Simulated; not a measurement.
With plane-wave PAW r²SCAN, Se in the trigonal Se type structure (P3_121) relaxes to a = 4.506 Å, c = 4.991 Å. Se has 2 nearest neighbours from 2.37 Å (bent).

It is gapped at this level: 1.33 eV (indirect). The valence maximum lies at L and the conduction minimum at H (2 equivalent valleys).

The bulk modulus is 8.6 GPa. The relaxed-ion elastic constants in GPa are C11 = 12.9, C12 = 5.1, C13 = 13.3, C14 = 4.8, C33 = 80.0, C44 = 13.7.

Measured, for comparison: gap (eV) 1.95 [optical gap; temperature not stated; as given in Hadeel Moustafa, Jiban Kangsabanik, Fabian Bertoldo et al., Physical Review Materials (2024), arXiv:2306.05092] against 1.33 (no spin–orbit coupling). The calculation is for a static lattice.

The r²SCAN relaxation kept the symmetry of its start. A crystal of weakly bound chains computed without a dispersion correction: the cell and the soft elastic constants depend strongly on that. Scalar-relativistic: spin–orbit coupling is off unless named, which matters more the heavier the elements.

Potentials: the later of the program's two PAW sets.
